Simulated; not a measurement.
# C₂H₅ClNOP: single points with varied inputs, part 2 of 2

Gaussian basis; the settings change from run to run.

### Step 9. rPW86-PBE/aug-cc-pVTZ

This run has charge +1, multiplicity 2, rVV10 dispersion.

File in.yaml:

```yaml
crystal:
  periodic: [false, false, false]
  atoms:
    - {symbol: O, position_ang: [1.169476, -2.836640, -0.230222]}
    - {symbol: P, position_ang: [0.202461, -1.963691, 0.742339]}
    - {symbol: N, position_ang: [0.286481, -0.426030, -0.044591]}
    - {symbol: C, position_ang: [-0.591216, 0.452460, 0.175904]}
    - {symbol: C, position_ang: [-0.513083, 1.787014, -0.485691]}
    - {symbol: Cl, position_ang: [-2.088028, 2.204391, -1.208881]}
    - {symbol: H, position_ang: [1.954707, -2.354433, -0.514145]}
    - {symbol: H, position_ang: [1.133972, -1.576339, 1.758825]}
    - {symbol: H, position_ang: [-1.446019, 0.310221, 0.852863]}
    - {symbol: H, position_ang: [-0.285047, 2.567183, 0.243310]}
    - {symbol: H, position_ang: [0.241597, 1.778665, -1.269012]}
basis:
  gaussian: {orbitals: aug-cc-pVTZ}
total_charge: 1
magnetization: {spin_polarized: true, initial_magnetization: 1}
hamiltonian: {xc: {name: rPW86-PBE}, dispersion: rvv10}
output: {forces: true}
```

The run is started by

```bash
$ dft run in.yaml --threads 4 --pin off --events-out ev --progress --plain --max-ram 10444MiB
```

Standard output, cut to the lines that bear on the results:

```text
Functional definition: rPW86-PBE+rVV10
  name "rPW86-PBE+rVV10"
  cite "Murray, Lee & Langreth, J. Chem. Theory Comput. 5, 2754 (2009) doi:10.1021/ct900365q"
  cite "Perdew, Burke & Ernzerhof, Phys. Rev. Lett. 77, 3865 (1996) doi:10.1103/PhysRevLett.77.3865"
  cite "Vydrov & Van Voorhis, J. Chem. Phys. 133, 244103 (2010) doi:10.1063/1.3521275"
  cite "Sabatini, Gorni & de Gironcoli, Phys. Rev. B 87, 041108(R) (2013) doi:10.1103/PhysRevB.87.041108"
  parent "pbe"
[...]
1813 factors; their error is unknown
[...]
mean field -27522.67448844 eV, -1011.4396319115 hartree, gradient 7.6e-6 eV, S^2 0.754397; 5 other end points of the search recorded, 0 dependent functions left out
[...]
reference -27522.67464453 eV, -1011.4396376476 hartree; 32, 31 occupied and 367, 368 virtual orbitals, 1813 factors
Total energy: -27522.67464453 eV, -1011.4396376476 hartree
[...]
Atom 1 at     0.202461    -1.963691     0.742339 Å, force     2.097688     0.114361    -0.591359 eV/Å
Atom 2 at     0.286481    -0.426030    -0.044591 Å, force    -1.140649    -0.637047     0.253995 eV/Å
Atom 3 at    -0.591216     0.452460     0.175904 Å, force    -0.632995     0.890376    -0.020771 eV/Å
Atom 4 at    -0.513083     1.787014    -0.485691 Å, force     0.450987     0.689283    -0.113084 eV/Å
Atom 5 at    -2.088028     2.204391    -1.208881 Å, force    -0.221790    -0.192779    -0.072475 eV/Å
Atom 6 at     1.954707    -2.354433    -0.514145 Å, force     0.542232     0.158937    -0.305060 eV/Å
Atom 7 at     1.133972    -1.576339     1.758825 Å, force    -0.193089    -0.330957     0.590399 eV/Å
Atom 8 at    -1.446019     0.310221     0.852863 Å, force    -0.065847    -0.097899    -0.229031 eV/Å
Atom 9 at    -0.285047     2.567183     0.243310 Å, force     0.073742     0.026344     0.158281 eV/Å
Atom 10 at     0.241597     1.778665    -1.269012 Å, force     0.101711     0.065994    -0.080057 eV/Å
Dipole moment:     0.483667    -0.181828     0.595699 e Å
```

It took 43 s on 4 threads of Arm Neoverse V2, shared host; peak memory 1.4 GiB.

Largest force 2.182 eV/Å, ⟨S²⟩ 0.754.

### Step 10. r2SCAN0/pcseg-2

Set apart from the defaults: coordinates scaled by 0.92, finite nuclei, relativity set to none, the search for lower states set to light.

File in.yaml:

```yaml
crystal:
  periodic: [false, false, false]
  atoms:
    - {symbol: O, position_ang: [1.075918, -2.609709, -0.211804]}
    - {symbol: P, position_ang: [0.186264, -1.806596, 0.682952]}
    - {symbol: N, position_ang: [0.263563, -0.391948, -0.041023]}
    - {symbol: C, position_ang: [-0.543919, 0.416263, 0.161832]}
    - {symbol: C, position_ang: [-0.472036, 1.644053, -0.446836]}
    - {symbol: Cl, position_ang: [-1.920986, 2.028040, -1.112170]}
    - {symbol: H, position_ang: [1.798330, -2.166078, -0.473014]}
    - {symbol: H, position_ang: [1.043254, -1.450232, 1.618119]}
    - {symbol: H, position_ang: [-1.330338, 0.285403, 0.784634]}
    - {symbol: H, position_ang: [-0.262243, 2.361808, 0.223846]}
    - {symbol: H, position_ang: [0.222269, 1.636372, -1.167491]}
basis:
  gaussian: {orbitals: pcseg-2, nuclear_model: gaussian}
hamiltonian: {xc: {name: r2SCAN0}, pseudopotentials: {relativity: none}}
scf: {lower_state_search: light}
output: {forces: true}
```

Same command.

Standard output, cut to the lines that bear on the results:

```text
Functional definition: r2SCAN0
  name "r2SCAN0"
  cite "Bursch, Neugebauer, Ehlert & Grimme, J. Chem. Phys. 156, 134105 (2022) doi:10.1063/5.0086040"
  cite "Furness, Kaplan, Ning, Perdew & Sun, J. Phys. Chem. Lett. 11, 8208 (2020) doi:10.1021/acs.jpclett.0c02405"
  cite "Furness, Kaplan, Ning, Perdew & Sun, J. Phys. Chem. Lett. 11, 9248 (2020) doi:10.1021/acs.jpclett.0c03077"
  parent r2scan
[...]
1450 factors; their error is unknown
[...]
mean field -27498.88579337 eV, -1010.5654134921 hartree, gradient 1.6e-5 eV, S^2 0.000000; 0 other end points of the search recorded, 0 dependent functions left out
[...]
reference -27498.88580523 eV, -1010.5654139280 hartree; 32, 32 occupied and 226, 226 virtual orbitals, 1450 factors
Total energy: -27498.88580523 eV, -1010.5654139280 hartree
Atom 0 at     1.075918    -2.609709    -0.211804 Å, force    -0.372045    -5.564849    -1.892382 eV/Å
Atom 1 at     0.186264    -1.806596     0.682952 Å, force    -4.716087    -1.934119     3.156589 eV/Å
Atom 2 at     0.263563    -0.391948    -0.041023 Å, force     6.344637    -3.638676    -3.083067 eV/Å
Atom 3 at    -0.543919     0.416263     0.161832 Å, force    -3.719516     3.688196     1.355070 eV/Å
Atom 4 at    -0.472036     1.644053    -0.446836 Å, force     0.079563     1.390877    -0.373116 eV/Å
Atom 5 at    -1.920986     2.028040    -1.112170 Å, force    -4.238617     1.269461    -2.043002 eV/Å
Atom 6 at     1.798330    -2.166078    -0.473014 Å, force     3.990442     2.016434    -1.641794 eV/Å
Atom 7 at     1.043254    -1.450232     1.618119 Å, force     1.732016     0.689714     2.292702 eV/Å
Atom 8 at    -1.330338     0.285403     0.784634 Å, force    -2.882585    -0.523400     2.243365 eV/Å
Atom 9 at    -0.262243     2.361808     0.223846 Å, force     1.048146     2.583184     2.444839 eV/Å
Atom 10 at     0.222269     1.636372    -1.167491 Å, force     2.734046     0.023176    -2.459206 eV/Å
Dipole moment:     0.405985     0.381747     0.166496 e Å
```

Run time: 6.5 s. Hardware: 4 threads of Arm Neoverse V2, shared host; peak memory 0.79 GiB.

Largest force 7.937 eV/Å, dipole 2.79 D.

### Step 11. All runs side by side

```tsv
level	charge	multiplicity	geometry	functions	energy (eV)	time
BHLYP/aug-cc-pVDZ	0	1	shaken	191	-27495.028	3 s
wPBEh/def2-TZVPP	-1	2	shaken	278	-27478.848	12 s
r2SCANh/6-31++G**	0	1	relaxed	152	-27498.023	3.8 s
RPA/aug-cc-pVTZ	0	1	relaxed	399	-27473.668	15 s
PBE/def2-mTZVPP	0	1	scaled	165	-27487.794	1.4 s
B3LYP5/def2-SVPD	0	1	shaken	174	-27487.260	2.1 s
rPW86-PBE/6-31G*	1	2	scaled	108	-27523.766	6.5 s
rPW86-PBE/aug-cc-pVTZ	1	2	relaxed	399	-27522.675	43 s
r2SCAN0/pcseg-2	0	1	scaled	258	-27498.886	6.5 s
```

### Step 12. Results

What follows sums up all 2 parts.

```
                                         quantity                        value
                                             runs                            9
                                         quickest       PBE/def2-mTZVPP, 1.4 s
                                          slowest  rPW86-PBE/aug-cc-pVTZ, 43 s
spread of total energies, same state and geometry                      24.4 eV
```

What this shows: Run time spans a factor of 29, from PBE/def2-mTZVPP to rPW86-PBE/aug-cc-pVTZ. The jobs differ in tasks and options as well as level. The totals spread over 24 eV; they can't be compared across methods or bases. At the PBE0-D4/def2-TZVP geometry and in the same state, the sound runs without point charges leave forces up to 0.73 eV/Å (r2SCANh/6-31++G**), against 7.9 eV/Å where the atoms were moved.
